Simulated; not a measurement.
# SiF2+ (doublet): trial inputs and their diagnosis

3 inputs are run for SiF2+ (doublet) as typed; the log has to tell whether the result can be used and what must change.

Program: an electronic-structure code, Gaussian basis. Level of theory: the settings change from run to run. These are calculated values, not measurements.

37 further runs of the same task are left out: 9 for a known fault of the program, 11 that didn't finish, 17 set aside as unsound or not needed. Runs told in other sessions of the task aren't counted.

### 1 What is computed

The geometry is a PBE0/def2-TZVP stationary point (not a proven minimum) of the parent state, kept for this charge and spin.

3 atoms, charge 1, spin multiplicity 2.

Atoms are counted from 1 here; the program's logs count them from 0.

Bond lengths: F1–Si2 1.598 Å, Si2–F3 1.598 Å. Angles: F1–Si2–F3 113.7°.

Geometry (Å):

```xyz
3

F     0.0000   -0.3713    1.3375
Si    0.0000    0.5023    0.0000
F     0.0000   -0.3713   -1.3375
```

### 2 Attempt 1

Input file in.yaml:

```yaml
crystal:
  periodic: [false, false, false]
  atoms:
    - {symbol: F, position_ang: [0.000000, -0.371280, 1.337507]}
    - {symbol: Si, position_ang: [0.000000, 0.502304, 0.000000]}
    - {symbol: F, position_ang: [0.000000, -0.371280, -1.337507]}
basis:
  gaussian: {orbitals: cc-pVDZ}
total_charge: 1
magnetization: {spin_polarized: false, initial_magnetization: 1}
correlation: {method: sc_nevpt2, electrons: outside_noble_gas, active_space: {window: {electrons: 1, orbitals: 3}, states: [{multiplicity: 2, weights: [1, 0.5, 1, 1]}], root: 0}}
accuracy: high
```

Launch:

```
dft run in.yaml --threads 1 --pin off --events-out ev --progress --plain --max-ram 2393MiB
```

The program printed:

```text
Functional definition: HF
  name "HF"
  cite "Fock, Z. Phys. 61, 126 (1930) doi:10.1007/BF01340294"
  parent pbe
  exchange = exact_x
  correlation = 0
893 factors; integrals over basis functions are off by at most 3.1e-9 eV
mean field evaluation 1: about -13258.1439 eV, gradient 6.5e1 eV
mean field evaluation 2: about -13258.1939 eV, gradient 6.4e1 eV
mean field evaluation 4: about -13266.0625 eV, gradient 2.7e0 eV
mean field evaluation 8: about -13266.1874 eV, gradient 2.2e-1 eV
mean field evaluation 16: about -13266.1877 eV, gradient 6.7e-8 eV
mean field -13266.18766359 eV, -487.5234044921 hartree, gradient 6.7e-8 eV, S^2 0.750000; 0 other end points of the search recorded, 0 dependent functions left out
reference -13266.18766359 eV, -487.5234044921 hartree; 16, 15 occupied and 30, 31 virtual orbitals, 893 factors
Error: 4 states are sought, and the space of determinants holds 3 states of this symmetry and spin
```

Run time: 0.9 s. Hardware: 1 thread of Arm Neoverse V1, shared host.

What is wrong: The run stopped with an error. It says: «4 states are sought, and the space of determinants holds 3 states of this symmetry and spin». Cure: ask for fewer states or enlarge the space.

### 3 Attempt 2

Input file in.yaml:

```yaml
crystal:
  periodic: [false, false, false]
  atoms:
    - {symbol: F, position_ang: [0.000000, -0.371280, 1.337507]}
    - {symbol: Si, position_ang: [0.000000, 0.502304, 0.000000]}
    - {symbol: F, position_ang: [0.000000, -0.371280, -1.337507]}
basis:
  gaussian: {orbitals: def2-SVP, point_charges: [{charge: -1.00, position_ang: [3.195, -0.663, -0.939]}]}
total_charge: 1
magnetization: {spin_polarized: false, initial_magnetization: 1}
correlation: {active_space: {window: {electrons: 3, orbitals: 3}, states: [{multiplicity: 2, weights: [1, 1]}], root: 5}}
```

Launched as before.

The program printed:

```text
Error: the active space averages no state 5, counted from zero
```

Wall time 0.03 s (1 thread of Arm Neoverse V1, shared host).

Diagnosis: The run was refused. The root asked for lies beyond the states averaged. To mend it, average more states or name a lower root.

### 4 Attempt 3

Input file in.yaml:

```yaml
crystal:
  periodic: [false, false, false]
  atoms:
    - {symbol: F, position_ang: [0.000000, -0.371280, 1.337507]}
    - {symbol: Si, position_ang: [0.000000, 0.502304, 0.000000]}
    - {symbol: F, position_ang: [0.000000, -0.371280, -1.337507]}
basis:
  gaussian: {orbitals: def2-SVP}
total_charge: 1
magnetization: {spin_polarized: false, initial_magnetization: 1}
correlation: {method: ccsd(t), electrons: all}
output: {forces: true}
```

Same command.

The program printed:

```text
Error: YAML parse error: error: line 11 column 23: unknown variant `ccsd(t)`, expected one of mp2, rpa, ccsd, ccsd_t, bccd, bccd_t, ccsdt, ccsdt_q, ccsdt_q_b, ccsdtq, fci, sc_nevpt2, fic_nevpt4_sd, fic_mrcisd_q, fic_mrcisd_q_relaxed
  --> <input>:11:23
   |
 9 | total_charge: 1
10 | magnetization: {spin_polarized: false, initial_magnetization: 1}
11 | correlation: {method: ccsd(t), electrons: all}
   |                       ^ unknown variant `ccsd(t)`, expected one of mp2, rpa, ccsd, ccsd_t, bccd, bccd_t, ccsdt, ccsdt_q, ccsdt_q_b, ccsdtq, fci, sc_nevpt2, fic_nevpt4_sd, fic_mrcisd_q, fic_mrcisd_q_relaxed
12 | output: {forces: true}
   |
```

Wall time 0.03 s (1 thread of Arm Neoverse V1, shared host).

What is wrong: The run was refused. The method's name isn't one that the program knows. Cure: name one from the list in the message.

### 5 Summary

| attempt | level | ended | cause | time |
| --- | --- | --- | --- | --- |
| 1 | NEVPT2(1,3)/cc-pVDZ | stopped by an error | 4 states are sought, and the space of determinants holds 3 states of this symmetry and spin | 0.9 s |
| 2 | CASSCF(3,3)/def2-SVP | refused | the root asked for lies beyond the states averaged | 0.03 s |
| 3 | 'ccsd(t)'/def2-SVP | refused | the method's name isn't one that the program knows | 0.03 s |

1 stopped by an error, 2 refused.
